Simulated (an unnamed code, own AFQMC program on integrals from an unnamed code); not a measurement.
# HO2 (doublet): AFQMC on the coupled-cluster ladder at distance O1–O2 = 4.349 Å, cc-pVDZ, part 2 of 2

unnamed code, Gaussian basis, and an in-house AFQMC program on its integrals; all values are calculated; cc-pVDZ, frozen cores. Earlier steps stand in the parts before.

## 9. CCSDT(Q) on UHF

in.yaml

```yaml
crystal:
  periodic: [false, false, false]
  atoms:
    - {symbol: O, position_ang: [0.000000, -0.469334, 1.315410]}
    - {symbol: O, position_ang: [0.000000, 0.037967, -3.003901]}
    - {symbol: H, position_ang: [0.000000, 0.431367, 1.688491]}
basis:
  gaussian: {orbitals: cc-pVDZ}
magnetization: {spin_polarized: true, initial_magnetization: 1}
correlation: {method: ccsdt_q, electrons: outside_noble_gas}
```

Run with:

```
> dft run in.yaml --threads 1 --pin off --events-out ev --progress --plain --max-ram 1382MiB
```

Output (excerpt; [...] marks lines left out):

```text
Functional definition: HF
  name "HF"
  cite "Fock, Z. Phys. 61, 126 (1930) doi:10.1007/BF01340294"
  parent pbe
[...]
462 factors; integrals over basis functions are off by at most 1.5e-7 eV
[...]
mean field -4086.77020334 eV, -150.1860348605 hartree, gradient 1.5e-10 eV, S^2 1.759035; 45 other end points of the search recorded, 0 dependent functions left out
determinant -4086.77020334 eV, -150.1860348605 hartree, with singles and doubles -4094.41474061 eV, -150.4669664236 hartree
determinant -4086.77019541 eV, -150.1860345691 hartree, with singles and doubles -4094.41472941 eV, -150.4669660120 hartree
determinant -4086.77019216 eV, -150.1860344496 hartree, with singles and doubles -4094.41473264 eV, -150.4669661307 hartree
determinant -4086.77015733 eV, -150.1860331694 hartree, with singles and doubles -4094.41470184 eV, -150.4669649987 hartree
[...]
determinant -4086.77014413 eV, -150.1860326846 hartree, with singles and doubles -4094.41484294 eV, -150.4669701841 hartree
determinant -4086.76883482 eV, -150.1859845683 hartree, with singles and doubles -4094.41364734 eV, -150.4669262467 hartree
determinant -4086.76611150 eV, -150.1858844881 hartree, with singles and doubles -4094.41097414 eV, -150.4668280082 hartree
2 core orbitals not correlated: weight in the atoms' cores, before any rotation towards them, 1.000 or more for the frozen orbitals, at most 0.000 for the correlated occupied ones
reference -4086.77020334 eV, -150.1860348605 hartree; 7, 6 occupied and 24, 25 virtual orbitals, 462 factors
second order -6.83343262 eV of doubles, -0.00000000 eV of singles
cycle   1  -7.46120397 eV  change   -6.3e-1 eV  update   4.0e-2
[...]
cycle  57  -7.72080511 eV  change    5.4e-8 eV  update   1.5e-6
perturbative correction -0.00870170 eV, -0.0003197817 hartree
Total energy: -4094.49971015 eV, -150.4700889966 hartree
```

Wall time 63 s (1 thread of Arm Neoverse V1, shared host); peak memory 0.26 GiB.

From the report: ⟨S²⟩ of the determinant 1.759 (pure doublet: 0.75); correlation -7.7295 eV; T1 0.005; largest double amplitude 0.05. The determinant is far from a pure spin state, so its energy mixes those of several spin states (harmless only where they are near-degenerate, as at dissociation).

## 10. Phaseless AFQMC, CISD trial on UHF

It reads the integrals that the CCSD(T) run on this determinant wrote.

Run with:

```
> afqmc ham --method phaseless --trial cisd --walkers 60 --populations 1 --least-time 40 --time-step 0.005 --steps-per-block 50 --equilibration-blocks 40 --max-blocks 300 --target-error 0.00086 --factor-cut 1e-05 --start spin_pure --seed 9642 --release-times 0.24,0.51,0.99,1.62,2.4 --release-step 0.03 --release-every 4 --taylor-order 6
```

Output:

```text
orbitals 31  electrons 7 6  factors 184 of 302
reference energy -150.18603468 Eh
CCSD correlation -0.28093716 Eh in 12 cycles, weight of the determinant in the CISD state 0.9306
energy of the start -150.466735 Eh
 block  time / (1/Eh)  mean weight  energy / Eh
     1     0.250  0.9983  -150.464135
     2     0.500  0.9973  -150.466163
     3     0.750  0.9987  -150.468427
     4     1.000  1.0007  -150.468297
     5     1.250  1.0004  -150.466895
     6     1.500  1.0010  -150.473250
     7     1.750  0.9987  -150.475037
     8     2.000  0.9996  -150.474178
     9     2.250  0.9976  -150.475103
    10     2.500  0.9994  -150.484103
    11     2.750  1.0021  -150.501607
    16     4.000  1.0003  -150.468263
    21     5.250  0.9960  -150.469638
    26     6.500  1.0037  -150.470276
    31     7.750  1.0008  -150.472701
    36     9.000  1.0005  -150.467848
    41    10.250  1.0017  -150.467788
    46    11.500  1.0000  -150.467836
    51    12.750  0.9973  -150.468389
    56    14.000  1.0000  -150.470324
    61    15.250  1.0029  -150.470270
    66    16.500  0.9986  -150.467788
    71    17.750  1.0015  -150.466119
    76    19.000  0.9992  -150.461610
    81    20.250  1.0027  -150.472217
    86    21.500  1.0045  -150.469885
    91    22.750  0.9991  -150.467761
    96    24.000  1.0035  -150.472521
   101    25.250  1.0008  -150.466515
   106    26.500  0.9970  -150.467349
   111    27.750  1.0007  -150.467952
   116    29.000  1.0028  -150.472484
   121    30.250  0.9967  -150.470205
   126    31.500  0.9992  -150.470939
   131    32.750  0.9979  -150.471993
   136    34.000  1.0023  -150.469248
   141    35.250  1.0005  -150.470669
   146    36.500  0.9999  -150.467215
   151    37.750  1.0001  -150.475944
   156    39.000  0.9972  -150.466906
   161    40.250  1.0015  -150.466394
   166    41.500  0.9988  -150.470723
   171    42.750  0.9991  -150.469733
   176    44.000  1.0017  -150.470922
   181    45.250  1.0013  -150.468142
   186    46.500  1.0024  -150.473153
   191    47.750  0.9990  -150.471966
   196    49.000  1.0019  -150.469424
blocks merged  error / Eh  count
     1  0.000217  160
     2  0.000254  80
     4  0.000272  40
     8  0.000309  20
    16  0.000329  10
released: time / (1/Eh)  energy / Eh  error  mean overlap
  0.24  -150.469554  0.000248  1.0171
  0.51  -150.470007  0.000267  1.0070
  0.99  -150.470357  0.000365  0.9824
  1.62  -150.470126  0.000409  0.9824
  2.40  -150.469904  0.000515  0.9856
energy -150.469497 +/- 0.000309 Eh
```

Energy -4094.4836 ± 0.0084 eV. Caveats: constraint bias not in the error.

## 11. CCSD(T) on ROHF

Changes to in.yaml since step 9:

```diff
@@ -8,3 +8,3 @@
   gaussian: {orbitals: cc-pVDZ}
-magnetization: {spin_polarized: true, initial_magnetization: 1}
-correlation: {method: ccsdt_q, electrons: outside_noble_gas}
+magnetization: {spin_polarized: false, initial_magnetization: 1}
+correlation: {method: ccsd_t, electrons: outside_noble_gas, hamiltonian_folder: ham}
```

Run with:

```
> dft run in.yaml --threads 1 --pin off --events-out ev --progress --plain --max-ram 1382MiB
```

Output (excerpt; [...] marks lines left out):

```text
Functional definition: HF
  name "HF"
  cite "Fock, Z. Phys. 61, 126 (1930) doi:10.1007/BF01340294"
  parent pbe
[...]
302 factors; integrals over basis functions are off by at most 6.5e-4 eV
[...]
mean field -4083.22202109 eV, -150.0556415678 hartree, gradient 1.1e-8 eV, S^2 0.750000; 25 other end points of the search recorded, 0 dependent functions left out
[...]
determinant -4083.22202109 eV, -150.0556415678 hartree, with singles and doubles -4091.95876918 eV, -150.3767111380 hartree
determinant -4083.21706981 eV, -150.0554596114 hartree, with singles and doubles -4091.95713234 eV, -150.3766509852 hartree
determinant -4083.20772851 eV, -150.0551163252 hartree, with singles and doubles -4091.95063114 eV, -150.3764120708 hartree
determinant -4083.20292053 eV, -150.0549396352 hartree, with singles and doubles -4091.94704265 eV, -150.3762801962 hartree
determinant -4083.20046854 eV, -150.0548495261 hartree, with singles and doubles -4091.94512968 eV, -150.3762098959 hartree
[...]
determinant -4076.56026907 eV, -149.8108266964 hartree, with singles and doubles -4091.20475658 eV, -150.3490016863 hartree
determinant -4076.56026907 eV, -149.8108266964 hartree, with singles and doubles -4094.40603276 eV, -150.4666464157 hartree
unrestricted determinant -4086.77019855 eV, -150.1860346843 hartree, S^2 1.7590
2 core orbitals not correlated: weight in the atoms' cores, before any rotation towards them, 1.000 or more for the frozen orbitals, at most 0.000 for the correlated occupied ones
reference -4077.21442684 eV, -149.8348665511 hartree; 7, 6 occupied and 24, 25 virtual orbitals, 302 factors
second order -19.59878394 eV of doubles, -0.11063237 eV of singles
cycle   1  -17.18476975 eV  change   -7.4e-7 eV  update   4.9e-7
cycle   2  -17.18476913 eV  change    6.2e-7 eV  update   3.9e-7
perturbative correction -0.08662241 eV, -0.0031833150 hartree
WARN: these amplitudes may be one of several solutions (largest doubles amplitude 0.06, level shift 21.40 eV)
WARN: in the space of 8 natural orbitals, full CI finds another state of this spin 0.198 eV below this run's state, or below the method's energy where it doesn't find this run's state
Total energy: -4094.48581839 eV, -150.4695784835 hartree
```

Wall time 12 s (1 thread of Arm Neoverse V1, shared host).

From the report: correlation -17.2714 eV; T1 0.281; largest double amplitude 0.06. The report flags that the cluster equations may have other roots.

This run also writes the integrals to the folder ham.

## 12. Phaseless AFQMC, CISD trial on ROHF

It reads the integrals that the CCSD(T) run on this determinant wrote.

Run with:

```
> afqmc ham --method phaseless --trial cisd --walkers 60 --populations 1 --least-time 40 --time-step 0.005 --steps-per-block 50 --equilibration-blocks 40 --max-blocks 300 --target-error 0.00086 --factor-cut 1e-05 --start spin_pure --seed 9642 --release-times 0.24,0.51,0.99,1.62,2.4 --release-step 0.03 --release-every 4 --taylor-order 6
```

Output:

```text
orbitals 31  electrons 7 6  factors 184 of 302
reference energy -149.83486655 Eh
CCSD correlation -0.63152849 Eh in 27 cycles, weight of the determinant in the CISD state 0.2380
energy of the start -150.466394 Eh
 block  time / (1/Eh)  mean weight  energy / Eh
     1     0.250  0.9966  -150.444224
     2     0.500  0.9974  -150.444798
     3     0.750  0.9986  -150.444659
     4     1.000  0.9998  -150.445269
     5     1.250  0.9994  -150.454997
     6     1.500  1.0004  -150.458203
     7     1.750  0.9990  -150.455205
     8     2.000  0.9990  -150.459525
     9     2.250  0.9975  -150.447355
    10     2.500  0.9989  -150.489534
    17     4.250  1.0022  -150.469353
    25     6.250  1.0005  -150.490363
    33     8.250  1.0002  -150.474517
    41    10.250  1.0033  -150.490977
    49    12.250  0.9996  -150.450620
    57    14.250  1.0002  -150.488042
    65    16.250  1.0001  -150.464198
    73    18.250  0.9976  -150.432333
    81    20.250  1.0002  -150.475339
    89    22.250  0.9993  -150.526879
    97    24.250  0.9999  -150.468209
   105    26.250  1.0025  -150.462913
   113    28.250  0.9997  -150.433559
   121    30.250  0.9962  -150.453396
   129    32.250  1.0029  -150.487886
   137    34.250  1.0038  -150.495443
   145    36.250  0.9964  -150.532692
   153    38.250  0.9997  -150.521585
   161    40.250  0.9997  -150.420459
   169    42.250  1.0009  -150.417863
   177    44.250  0.9983  -150.445766
   185    46.250  1.0021  -150.466070
   193    48.250  1.0000  -150.504237
   201    50.250  0.9975  -150.477006
   209    52.250  1.0008  -150.600463
   217    54.250  0.9993  -150.461486
   225    56.250  1.0028  -150.448612
   233    58.250  0.9953  -150.486131
   241    60.250  0.9982  -150.500915
   249    62.250  0.9953  -150.459766
   257    64.250  1.0059  -150.471776
   265    66.250  1.0004  -150.467396
   273    68.250  0.9964  -150.658464
   281    70.250  1.0052  -150.556947
   289    72.250  1.0041  -150.449277
   297    74.250  0.9984  -150.450872
   305    76.250  1.0014  -150.535532
   313    78.250  1.0024  -150.376025
   321    80.250  0.9973  -150.413079
   329    82.250  0.9991  -150.467883
   337    84.250  1.0042  -150.419126
blocks merged  error / Eh  count
     1  0.003228  300
     2  0.003499  150
     4  0.003755  75
     8  0.003669  37
    16  0.003762  18
    32  0.003913  9
released: time / (1/Eh)  energy / Eh  error  mean overlap
  0.24  -150.472272  0.008781  0.9950
  0.51  -150.457270  0.007027  0.9990
  0.99  -150.471695  0.009997  1.0006
  1.62  -150.465605  0.010528  0.9706
  2.40  -150.479664  0.014693  0.9487
energy -150.473056 +/- 0.003762 Eh
```

Energy -4094.5804 ± 0.1024 eV. The run doesn't count as converged. Caveats: constraint bias not in the error; error above the target; lower state; other roots.

## 13. AFQMC on the ladder

On the UHF determinant, counted from CCSDT(Q) (a yardstick, not exact):

| level | energy (eV) | from CCSDT(Q) (meV) | statistical error (meV) |
| --- | --- | --- | --- |
| HF | -4086.7702 | +7729.5 |  |
| MP2 | -4093.6036 | +896.1 |  |
| CCSD | -4094.4149 | +84.8 |  |
| CCSD(T) | -4094.4827 | +17.1 |  |
| CCSDT(Q) | -4094.4997 | 0.0 |  |
| Phaseless AFQMC, CISD trial, step 0.005, 60 walkers | -4094.4836 | +16.1 | 8.4 |

The functionals' totals stand on their own zeros and serve differences with other points: PBE -4098.760 eV; r2SCAN -4101.526 eV; PBE0 -4099.285 eV; B3LYP -4103.495 eV; wB97M-V -4102.243 eV; B2PLYP -4100.310 eV.

## 14. Summary of results

What follows sums up all 2 parts.

| quantity | value |
| --- | --- |
| CCSD(T) on UHF from CCSDT(Q) | +17.1 meV |
| Phaseless AFQMC, CISD trial on UHF from CCSDT(Q) | +16.1 ± 8.4 meV |

**Reading.** On UHF the phaseless walk with the CISD trial lies +16.1 meV from CCSDT(Q), within three error bars. Error bars are statistical and leave out the constraint, the time step and what remains of the start.
